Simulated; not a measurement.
We consider bcc Cs, described by revPBE (plane waves, PAW).

Settings: plane-wave cutoff 520 eV, 14×14×14 k mesh, Fermi–Dirac smearing 0.05 eV, scalar-relativistic PAW data made under PBE.

Pressure at four volumes; x = ln(V/129.169 Å³). One pressure is withheld.

| V (Å³/atom) | x | P (GPa) |
|---|---|---|
| 121.419 | -0.0619 | 0.116 |
| 129.169 | 0.0000 | 0.001 |
| 134.336 | 0.0392 | -0.060 |
| 136.919 | 0.0583 | ? |

Q: Pass a parabola P(x) through the three rows shown, estimate the bulk modulus and its pressure derivative near zero pressure, and predict the withheld pressure.

A: Slopes between the rows: (0.001 − (0.116))/(0.0000 − (-0.0619)) = -1.86 and (-0.060 − (0.001))/(0.0392 − (0.0000)) = -1.56 GPa. Their difference over the span 0.1011 is c = 0.30/0.1011 = 3.0 GPa, so P(x) = 0.116 + (-1.86)(x − (-0.0619)) + 3.0 (x − (-0.0619))(x − (0.0000)). At the middle row B = −dP/dx = −[-1.86 + 3.0 × 0.0619] = 1.7 GPa, and B′ = dB/dP = 2c/B = 3.5. At x = 0.0583 the parabola gives -0.087 GPa; the run gives -0.087 GPa. The Birch–Murnaghan fit to the energies at all volumes has B0 = 1.67 GPa and B′ = 3.5.

Measured, for comparison: bulk modulus 2.11 GPa (corrected for temperature and zero-point phonon effects, our sources range from 2.11 to 2.35; as tabulated in Levämäki et al. (2014), arXiv:1402.3671). Computed (rounded) less measured: bulk modulus -21 % (-21 % to -29 % over the range).

Note: the cell is over a tenth larger in volume than the published one. revPBE binds bcc Cs too weakly, which goes with the low bulk modulus.

Spin–orbit coupling is not included.

The program is an electronic-structure code.
